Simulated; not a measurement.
Q: ZnSnAs$_{2}$ (chalcopyrite, space group No. 122) is relaxed with DFT-PBE with PAW potentials. What lattice parameters of the conventional cell result?

A: a = 5.937 Å, c = 11.925 Å.

Q: Give the free coordinates with the occupied sites.

A: In one choice of origin and axes:

```json
[
 {"atom": "Sn", "site": "4b", "symmetry": "-4..", "x": "0.0000", "y": "0.0000", "z": "0.5000"},
 {"atom": "As", "site": "8d", "symmetry": ".2.", "x": "0.2262", "y": "0.2500", "z": "0.1250"},
 {"atom": "Zn", "site": "4a", "symmetry": "-4..", "x": "0.0000", "y": "0.0000", "z": "0.0000"}
]
```

Q: Is it a metal or does it have a gap at this level?

A: No gap at this level.

Measured, for comparison: gap (eV) 0.75 [direct or pseudo-direct at Γ; temperature not stated; as given in Arghya Ghosh, Subrata Jana, Dimple Rani et al., Physical review. B. (2024), arXiv:2401.16805] against 0.00 (no spin–orbit coupling). The calculation is for a static lattice.

Space group I-42d (chalcopyrite). The workflow started from an entry of the Crystallography Open Database (COD). Whether it is the stable phase at ambient conditions was not checked. The cell was relaxed with PBE under the symmetry of its start; whether a distortion lowers the energy is not shown. Scalar-relativistic: spin–orbit coupling is off unless named, which matters more the heavier the elements.

Potentials: the later of the program's two PAW sets.
